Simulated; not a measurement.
# AlH3 (singlet): correlated methods under varied settings at distance Al1–H3 = 4.234 Å

Aim: run AlH3 (singlet) at one geometry under a spread of methods and options, and see what each costs and gives.

Computed with an electronic-structure code, Gaussian basis. Level: the settings change from run to run.

21 further runs of the same task are left out: 9 for a known fault of the program, 9 that didn't finish, 3 set aside as unsound or not needed.

## 1. The geometry

The geometry derives from a PBE0/def2-TZVP stationary point (not a proven minimum). One bond is set to the value named and the two fragments are kept rigid.

4 atoms, charge 0, spin multiplicity 1.

Atoms are counted from 1 here; the program's logs count them from 0.

Bond lengths: Al1–H2 1.586 Å, Al1–H4 1.586 Å. Angles: H2–Al1–H4 120.0°.

## 2. NEVPT2(2,2)/cc-pVDZ

The input, in.yaml:

```yaml
crystal:
  periodic: [false, false, false]
  atoms:
    - {symbol: Al, position_ang: [0.045208, -0.076613, 0.000157]}
    - {symbol: H, position_ang: [1.630984, -0.061562, 0.000074]}
    - {symbol: H, position_ang: [-2.106498, 3.569873, -0.007292]}
    - {symbol: H, position_ang: [-0.734645, -1.457458, 0.003030]}
basis:
  gaussian: {orbitals: cc-pVDZ}
correlation: {method: sc_nevpt2, electrons: outside_noble_gas, active_space: {window: {electrons: 2, orbitals: 2}}}
output: {forces: true}
```

On the command line:

```
> dft run in.yaml --threads 1 --pin off --events-out ev --progress --plain --max-ram 2393MiB
```

Log:

```text
Functional definition: HF
  name "HF"
  cite "Fock, Z. Phys. 61, 126 (1930) doi:10.1007/BF01340294"
  parent pbe
  exchange = exact_x
  correlation = 0
310 factors; integrals over basis functions are off by at most 1.1e-3 eV
mean field evaluation 1: about -6621.1031 eV, gradient 1.4e1 eV
mean field evaluation 2: about -6621.1032 eV, gradient 1.4e1 eV
mean field evaluation 4: about -6623.5380 eV, gradient 3.0e0 eV
mean field evaluation 8: about -6623.6310 eV, gradient 5.3e-5 eV
mean field evaluation 16: about -6621.9764 eV, gradient 3.4e-2 eV
mean field -6623.63102474 eV, -243.4139505007 hartree, gradient 1.4e-6 eV, S^2 0.000000; 2 other end points of the search recorded, 0 dependent functions left out; unrestricted orbitals would lower it
reference -6623.63102474 eV, -243.4139505007 hartree; 8, 8 occupied and 25, 25 virtual orbitals, 310 factors
state -6626.67306190 eV, -243.5257433044 hartree
state -6626.67306190 eV, -243.5257433044 hartree; corrected -6628.20704969 eV, -243.5821163161 hartree
the calculation of the forces begins
Total energy: -6628.20704969 eV, -243.5821163161 hartree
Atom 0 at     0.045208    -0.076613     0.000157 Å, force    -0.132953     0.225314    -0.000460 eV/Å
Atom 1 at     1.630984    -0.061562     0.000074 Å, force     0.121229    -0.016011     0.000029 eV/Å
Atom 2 at    -2.106498     3.569873    -0.007292 Å, force     0.056319    -0.095444     0.000195 eV/Å
Atom 3 at    -0.734645    -1.457458     0.003030 Å, force    -0.044596    -0.113860     0.000236 eV/Å
Dipole moment:    -0.023137     0.039210    -0.000080 e Å
```

It took 0.27 s on 1 thread of Arm Neoverse V2, shared host.

From the report: 4 determinants; active occupations 1.21, 0.79.

## 3. CCSDT(Q) on RHF/6-31G

Changes to in.yaml since step 2:

```diff
@@ -8,4 +8,5 @@
 basis:
-  gaussian: {orbitals: cc-pVDZ}
-correlation: {method: sc_nevpt2, electrons: outside_noble_gas, active_space: {window: {electrons: 2, orbitals: 2}}}
-output: {forces: true}
+  gaussian: {orbitals: 6-31G}
+magnetization: {spin_polarized: false}
+hamiltonian: {pseudopotentials: {relativity: scalar}}
+correlation: {method: ccsdt_q, electrons: outside_noble_gas, diis_vectors: 2}
```

Launched as before.

Log, shortened:

```text
Functional definition: HF
  name "HF"
  cite "Fock, Z. Phys. 61, 126 (1930) doi:10.1007/BF01340294"
  parent pbe
[...]
390 factors; integrals over basis functions are off by at most 6.5e-8 eV
[...]
mean field -6633.26528611 eV, -243.7680030757 hartree, gradient 2.8e-6 eV, S^2 0.000000; 3 other end points of the search recorded, 0 dependent functions left out; unrestricted orbitals would lower it
determinant -6633.26528611 eV, -243.7680030757 hartree, with singles and doubles -6636.92667270 eV, -243.9025565513 hartree
determinant -6631.56437724 eV, -243.7054958279 hartree, with singles and doubles -6636.02433905 eV, -243.8693964012 hartree
determinant -6630.92812103 eV, -243.6821138435 hartree, with singles and doubles -6632.79267653 eV, -243.7506349943 hartree
[...]
unrestricted determinant -6636.41845346 eV, -243.8838798386 hartree, S^2 0.9920
5 core orbitals not correlated: weight in the atoms' cores, before any rotation towards them, 1.000 or more for the frozen orbitals, at most 0.000 for the correlated occupied ones
reference -6633.26528611 eV, -243.7680030757 hartree; 3, 3 occupied and 11, 11 virtual orbitals, 390 factors
second order -2.40263162 eV of doubles, -0.00000000 eV of singles
cycle   1  -2.30997782 eV  change   -8.2e-1 eV  update   1.5e-1
[...]
cycle  33  -4.39608136 eV  change    1.8e-7 eV  update   4.3e-8
perturbative correction -0.00807948 eV, -0.0002969155 hartree
WARN: these amplitudes may be one of several solutions (largest doubles amplitude 0.86, level shift 5.68 eV)
Total energy: -6637.66944695 eV, -243.9298530013 hartree
Relativity: scalar
```

Run time: 0.75 s. Hardware: 1 thread of Arm Neoverse V2, shared host.

From the report: correlation -4.4042 eV; T1 0.103; largest double amplitude 0.86. The report flags that the cluster equations may have other roots.

## 4. CCSD on UHF/cc-pVDZ

The input, in.yaml:

```yaml
crystal:
  periodic: [false, false, false]
  atoms:
    - {symbol: Al, position_ang: [0.045208, -0.076613, 0.000157]}
    - {symbol: H, position_ang: [1.630984, -0.061562, 0.000074]}
    - {symbol: H, position_ang: [-2.106498, 3.569873, -0.007292]}
    - {symbol: H, position_ang: [-0.734645, -1.457458, 0.003030]}
basis:
  gaussian: {orbitals: cc-pVDZ, fitting: {mean_field: def2-universal-jkfit}}
magnetization: {spin_polarized: true, initial_magnetization: 0}
correlation: {method: ccsd, electrons: outside_noble_gas, diis_vectors: 12}
scf: {lower_state_search: light}
```

Same command.

Log, shortened:

```text
Functional definition: HF
  name "HF"
  cite "Fock, Z. Phys. 61, 126 (1930) doi:10.1007/BF01340294"
  parent pbe
[...]
182 factors; integrals over basis functions are off by at most 7.0e-1 eV
[...]
mean field -6626.66230996 eV, -243.5253481780 hartree, gradient 1.2e-6 eV, S^2 0.993290; 8 other end points of the search recorded, 0 dependent functions left out
determinant -6626.66230996 eV, -243.5253481780 hartree, with singles and doubles -6628.70667662 eV, -243.6004772670 hartree
determinant -6624.73490593 eV, -243.4545173863 hartree, with singles and doubles -6626.98505569 eV, -243.5372088648 hartree
determinant -6623.63260095 eV, -243.4140084254 hartree, with singles and doubles -6627.97901859 eV, -243.5737363277 hartree
5 core orbitals not correlated: weight in the atoms' cores, before any rotation towards them, 1.000 or more for the frozen orbitals, at most 0.000 for the correlated occupied ones
reference -6626.66230996 eV, -243.5253481780 hartree; 3, 3 occupied and 25, 25 virtual orbitals, 182 factors
second order -1.51199395 eV of doubles, -0.00000000 eV of singles
cycle   1  -2.04445406 eV  change   -8.7e-5 eV  update   1.1e-3
[...]
cycle  11  -2.04621088 eV  change   -2.1e-6 eV  update   2.4e-6
Total energy: -6628.70852085 eV, -243.6005450411 hartree
```

It took 0.72 s on 1 thread of Arm Neoverse V2, shared host.

From the report: ⟨S²⟩ of the determinant 0.993 (pure singlet: 0.00); correlation -2.0462 eV; T1 0.014; largest double amplitude 0.06. The determinant is far from a pure spin state, so its energy mixes those of several spin states (harmless only where they are near-degenerate, as at dissociation).

## 5. CISD/def2-mTZVP

The input, in.yaml:

```yaml
crystal:
  periodic: [false, false, false]
  atoms:
    - {symbol: Al, position_ang: [0.045208, -0.076613, 0.000157]}
    - {symbol: H, position_ang: [1.630984, -0.061562, 0.000074]}
    - {symbol: H, position_ang: [-2.106498, 3.569873, -0.007292]}
    - {symbol: H, position_ang: [-0.734645, -1.457458, 0.003030]}
basis:
  gaussian: {orbitals: def2-mTZVP}
correlation: {active_space: {ras: {orbitals: [3, 0, 23], electrons: 6, max_holes: 2, max_particles: 2}, fixed_orbitals: true}}
accuracy: high
```

Launched as before.

Log:

```text
Functional definition: HF
  name "HF"
  cite "Fock, Z. Phys. 61, 126 (1930) doi:10.1007/BF01340294"
  parent pbe
  exchange = exact_x
  correlation = 0
541 factors; integrals over basis functions are off by at most 5.2e-9 eV
mean field evaluation 1: about -6621.3311 eV, gradient 1.4e1 eV
mean field evaluation 2: about -6621.3308 eV, gradient 1.4e1 eV
mean field evaluation 4: about -6623.6457 eV, gradient 3.0e0 eV
mean field evaluation 8: about -6623.7258 eV, gradient 6.4e-5 eV
mean field evaluation 16: about -6622.1384 eV, gradient 1.7e-1 eV
mean field -6623.72578287 eV, -243.4174327978 hartree, gradient 2.5e-8 eV, S^2 0.000000; 2 other end points of the search recorded, 0 dependent functions left out
reference -6623.72578287 eV, -243.4174327978 hartree; 8, 8 occupied and 23, 23 virtual orbitals, 541 factors
state -6627.46514234 eV, -243.5548517239 hartree
Total energy: -6627.46514234 eV, -243.5548517239 hartree
```

Run time: 0.48 s. Hardware: 1 thread of Arm Neoverse V2, shared host.

From the report: 2,132 determinants.

## 6. BCCD/def2-SVP

Changes to in.yaml since step 5:

```diff
@@ -8,4 +8,6 @@
 basis:
-  gaussian: {orbitals: def2-mTZVP}
-correlation: {active_space: {ras: {orbitals: [3, 0, 23], electrons: 6, max_holes: 2, max_particles: 2}, fixed_orbitals: true}}
+  gaussian: {orbitals: def2-SVP}
+magnetization: {spin_polarized: false}
+hamiltonian: {xc: {name: PBE}}
+correlation: {method: bccd, electrons: outside_noble_gas}
 accuracy: high
```

Same command.

Log, shortened:

```text
Functional definition: PBE
  name "PBE"
  cite "Perdew, Burke & Ernzerhof, Phys. Rev. Lett. 77, 3865 (1996) doi:10.1103/PhysRevLett.77.3865"
  parent pbe
[...]
567 factors; integrals over basis functions are off by at most 6.1e-9 eV
[...]
mean field -6634.19755453 eV, -243.8022633084 hartree, gradient 5.3e-8 eV, S^2 0.000000; 1 other end points of the search recorded, 0 dependent functions left out; unrestricted orbitals would lower it
unrestricted determinant -6624.51349647 eV, -243.4463807386 hartree, S^2 0.9926
5 core orbitals not correlated: weight in the atoms' cores, before any rotation towards them, 1.000 or more for the frozen orbitals, at most 0.000 for the correlated occupied ones
reference -6620.94155595 eV, -243.3151143458 hartree; 3, 3 occupied and 25, 25 virtual orbitals, 567 factors
second order -3.69496048 eV of doubles, -0.39736015 eV of singles
cycle   1  -3.55702061 eV  change   -9.7e-1 eV  update   1.3e-1
[...]
cycle  31  -5.31182620 eV  change  -2.4e-10 eV  update  1.3e-10
WARN: the results are in doubt because among natural orbitals full CI differs from the method by -0.089 eV
Total energy: -6626.25338215 eV, -243.5103203583 hartree
In doubt: among natural orbitals full CI differs from the method by -0.089 eV
```

Wall time 1.5 s (1 thread of Arm Neoverse V2, shared host).

From the report: correlation -5.3118 eV; largest double amplitude 0.75. Mind the lines of doubt at the end of the log.

## 7. BCCD(T) on RHF/6-31G

Changes to in.yaml since step 6:

```diff
@@ -8,6 +8,5 @@
 basis:
-  gaussian: {orbitals: def2-SVP}
+  gaussian: {orbitals: 6-31G}
 magnetization: {spin_polarized: false}
-hamiltonian: {xc: {name: PBE}}
-correlation: {method: bccd, electrons: outside_noble_gas}
-accuracy: high
+correlation: {method: bccd_t, electrons: outside_noble_gas}
+output: {forces: true}
```

Same command.

Log, shortened:

```text
Functional definition: HF
  name "HF"
  cite "Fock, Z. Phys. 61, 126 (1930) doi:10.1007/BF01340294"
  parent pbe
[...]
235 factors; integrals over basis functions are off by at most 1.5e-4 eV
[...]
mean field -6622.48447636 eV, -243.3718156251 hartree, gradient 2.9e-6 eV, S^2 0.000000; 3 other end points of the search recorded, 0 dependent functions left out; unrestricted orbitals would lower it
determinant -6622.48447636 eV, -243.3718156251 hartree, with singles and doubles -6626.14204640 eV, -243.5062288447 hartree
determinant -6620.77958140 eV, -243.3091618909 hartree, with singles and doubles -6625.23699136 eV, -243.4729686854 hartree
determinant -6620.14501997 eV, -243.2858421885 hartree, with singles and doubles -6622.00531880 eV, -243.3542069095 hartree
[...]
unrestricted determinant -6625.63341162 eV, -243.4875368613 hartree, S^2 0.9919
5 core orbitals not correlated: weight in the atoms' cores, before any rotation towards them, 1.000 or more for the frozen orbitals, at most 0.000 for the correlated occupied ones
reference -6622.48447636 eV, -243.3718156251 hartree; 3, 3 occupied and 11, 11 virtual orbitals, 235 factors
second order -2.39887113 eV of doubles, -0.00000000 eV of singles
cycle   1  -2.35021517 eV  change   -8.6e-1 eV  update   1.5e-1
[...]
cycle  17  -4.21730399 eV  change    1.3e-6 eV  update   7.8e-7
perturbative correction -0.17914374 eV, -0.0065834112 hartree
WARN: these amplitudes may be one of several solutions (largest doubles amplitude 0.77, level shift 5.67 eV)
[...]
Total energy: -6626.88092410 eV, -243.5333820993 hartree
Atom 0 at     0.045208    -0.076613     0.000157 Å, force    -0.403048     0.683044    -0.001395 eV/Å
Atom 1 at     1.630984    -0.061562     0.000074 Å, force     0.687772    -0.019904     0.000019 eV/Å
Atom 2 at    -2.106498     3.569873    -0.007292 Å, force     0.030371    -0.051470     0.000105 eV/Å
Atom 3 at    -0.734645    -1.457458     0.003030 Å, force    -0.315095    -0.611670     0.001272 eV/Å
Dipole moment:    -0.040478     0.068597    -0.000140 e Å
```

Wall time 0.45 s (1 thread of Arm Neoverse V2, shared host).

From the report: correlation -4.3964 eV; largest double amplitude 0.77. The report flags that the cluster equations may have other roots.

## 8. CASCI(6,4)/6-31G*

Changes to in.yaml since step 7:

```diff
@@ -8,5 +8,6 @@
 basis:
-  gaussian: {orbitals: 6-31G}
-magnetization: {spin_polarized: false}
-correlation: {method: bccd_t, electrons: outside_noble_gas}
+  gaussian: {orbitals: "6-31G*"}
+hamiltonian: {pseudopotentials: {relativity: scalar}}
+correlation: {active_space: {window: {electrons: 6, orbitals: 4}, fixed_orbitals: true}}
+accuracy: high
 output: {forces: true}
```

Launched as before.

Log, shortened:

```text
Functional definition: HF
  name "HF"
  cite "Fock, Z. Phys. 61, 126 (1930) doi:10.1007/BF01340294"
  parent pbe
[...]
454 factors; integrals over basis functions are off by at most 2.9e-9 eV
[...]
mean field -6633.78688183 eV, -243.7871713650 hartree, gradient 1.9e-8 eV, S^2 0.000000; 2 other end points of the search recorded, 0 dependent functions left out
reference -6633.78688183 eV, -243.7871713650 hartree; 8, 8 occupied and 17, 17 virtual orbitals, 454 factors
state -6636.50584066 eV, -243.8870912590 hartree
[...]
Total energy: -6636.50584066 eV, -243.8870912590 hartree
Relativity: scalar
Atom 0 at     0.045208    -0.076613     0.000157 Å, force    -0.142787     0.241981    -0.000494 eV/Å
Atom 1 at     1.630984    -0.061562     0.000074 Å, force     0.057070    -0.085899     0.000175 eV/Å
Atom 2 at    -2.106498     3.569873    -0.007292 Å, force     0.038116    -0.064596     0.000132 eV/Å
Atom 3 at    -0.734645    -1.457458     0.003030 Å, force     0.047601    -0.091486     0.000187 eV/Å
Dipole moment:    -0.136406     0.231167    -0.000472 e Å
```

It took 0.27 s on 1 thread of Arm Neoverse V2, shared host.

From the report: 10 determinants; active occupations 2.00, 2.00, 1.26, 0.74.

## 9. NEVPT2(4,3)/def2-SVP

The input, in.yaml:

```yaml
crystal:
  periodic: [false, false, false]
  atoms:
    - {symbol: Al, position_ang: [0.045208, -0.076613, 0.000157]}
    - {symbol: H, position_ang: [1.630984, -0.061562, 0.000074]}
    - {symbol: H, position_ang: [-2.106498, 3.569873, -0.007292]}
    - {symbol: H, position_ang: [-0.734645, -1.457458, 0.003030]}
basis:
  gaussian: {orbitals: def2-SVP, fitting: {mean_field: def2-universal-jkfit}}
correlation: {method: sc_nevpt2, electrons: outside_noble_gas, active_space: {window: {electrons: 4, orbitals: 3}}}
scf: {lower_state_search: off}
```

The command is unchanged.

Log, shortened:

```text
Functional definition: HF
  name "HF"
  cite "Fock, Z. Phys. 61, 126 (1930) doi:10.1007/BF01340294"
  parent pbe
[...]
182 factors; integrals over basis functions are off by at most 6.7e-1 eV
[...]
mean field -6621.49313606 eV, -243.3353845411 hartree, gradient 8.9e-7 eV, S^2 0.000000; 0 other end points of the search recorded, 0 dependent functions left out
reference -6621.49313606 eV, -243.3353845411 hartree; 8, 8 occupied and 25, 25 virtual orbitals, 182 factors
state -6624.52849619 eV, -243.4469319684 hartree
state -6624.52849619 eV, -243.4469319684 hartree; corrected -6625.98497366 eV, -243.5004565282 hartree
WARN: 1 active orbitals are nearly empty or full. The corrections depend on them more than the energy does, and are more stable in an active space without them
Total energy: -6625.98497366 eV, -243.5004565282 hartree
Checks for a lower state left out: stability, starts, cluster_reference, orbital_swaps, neighbouring_geometries, increment
```

Wall time 0.12 s (1 thread of Arm Neoverse V2, shared host).

From the report: 9 determinants; active occupations 2.00, 1.21, 0.79. The report marks this result as in doubt.

## 10. BCCD(T) on RHF/cc-pVDZ

The input, in.yaml:

```yaml
crystal:
  periodic: [false, false, false]
  atoms:
    - {symbol: Al, position_ang: [0.045208, -0.076613, 0.000157]}
    - {symbol: H, position_ang: [1.630984, -0.061562, 0.000074]}
    - {symbol: H, position_ang: [-2.106498, 3.569873, -0.007292]}
    - {symbol: H, position_ang: [-0.734645, -1.457458, 0.003030]}
basis:
  gaussian: {orbitals: cc-pVDZ}
magnetization: {spin_polarized: false}
correlation: {method: bccd_t, electrons: all}
output: {forces: true}
```

Launched as before.

Log, shortened:

```text
Functional definition: HF
  name "HF"
  cite "Fock, Z. Phys. 61, 126 (1930) doi:10.1007/BF01340294"
  parent pbe
[...]
310 factors; integrals over basis functions are off by at most 1.1e-3 eV
[...]
mean field -6623.63102474 eV, -243.4139505007 hartree, gradient 1.4e-6 eV, S^2 0.000000; 3 other end points of the search recorded, 0 dependent functions left out; unrestricted orbitals would lower it
determinant -6623.63102474 eV, -243.4139505007 hartree, with singles and doubles -6628.10499115 eV, -243.5783657339 hartree
determinant -6621.97644919 eV, -243.3531459708 hartree, with singles and doubles -6627.06560990 eV, -243.5401691775 hartree
determinant -6621.58637184 eV, -243.3388108927 hartree, with singles and doubles -6621.58637184 eV, -243.3388108927 hartree
[...]
unrestricted determinant -6626.66166106 eV, -243.5253243314 hartree, S^2 0.9933
reference -6623.63102474 eV, -243.4139505007 hartree; 8, 8 occupied and 25, 25 virtual orbitals, 310 factors
second order -3.18187717 eV of doubles, -0.00000000 eV of singles
cycle   1  -3.30755497 eV  change   -9.7e-1 eV  update   1.5e-1
[...]
cycle  18  -5.00234446 eV  change   -1.2e-6 eV  update   3.8e-7
perturbative correction -0.29815237 eV, -0.0109568977 hartree
WARN: these amplitudes may be one of several solutions (largest doubles amplitude 0.74, level shift 4.76 eV)
[...]
Total energy: -6628.93152158 eV, -243.6087401668 hartree
Atom 0 at     0.045208    -0.076613     0.000157 Å, force    -0.156457     0.265147    -0.000542 eV/Å
Atom 1 at     1.630984    -0.061562     0.000074 Å, force     0.224886    -0.029153     0.000053 eV/Å
Atom 2 at    -2.106498     3.569873    -0.007292 Å, force     0.014777    -0.025043     0.000051 eV/Å
Atom 3 at    -0.734645    -1.457458     0.003030 Å, force    -0.083207    -0.210951     0.000438 eV/Å
Dipole moment:    -0.036605     0.062035    -0.000127 e Å
```

It took 1.6 s on 1 thread of Arm Neoverse V2, shared host.

From the report: correlation -5.3005 eV; largest double amplitude 0.74. The report flags that the cluster equations may have other roots.

## 11. The runs in one table

Where basis and cores are those of an earlier FCI/cc-pVDZ run (-6628.7812 eV), and the state is the same kind, the miss against it is given. † marks a result that the program doubts.

```tsv
level	correlated	functions	energy (eV)	from FCI (meV)	time
NEVPT2(2,2)/cc-pVDZ	outside noble gas	33	-6628.2070	574.1	0.27 s
CCSDT(Q) on RHF/6-31G (relativity set) †	outside noble gas	19	-6637.6694		0.75 s
CCSD on UHF/cc-pVDZ	outside noble gas	33	-6628.7085	72.7	0.72 s
CISD/def2-mTZVP	outside noble gas	31	-6627.4651		0.48 s
BCCD/def2-SVP (on PBE orbitals) †	outside noble gas	33	-6626.2534		1.5 s
BCCD(T) on RHF/6-31G †	outside noble gas	19	-6626.8809		0.45 s
CASCI(6,4)/6-31G* (relativity set)		25	-6636.5058		0.27 s
NEVPT2(4,3)/def2-SVP †	outside noble gas	33	-6625.9850		0.12 s
BCCD(T) on RHF/cc-pVDZ †	all	33	-6628.9315		1.6 s
```

## 12. Summary of results

| quantity | value |
| --- | --- |
| runs | 9 |
| quickest | NEVPT2(4,3)/def2-SVP †, 0.12 s |
| slowest | BCCD(T) on RHF/cc-pVDZ †, 1.6 s |

Total energies in different bases, with other cores or another treatment of relativity can't be set against each other. BCCD(T) on RHF/cc-pVDZ † took 14 times as long as NEVPT2(4,3)/def2-SVP †; the jobs differ in more than the method. Among the correlated runs with a miss given, it spans +73 to +574 meV.
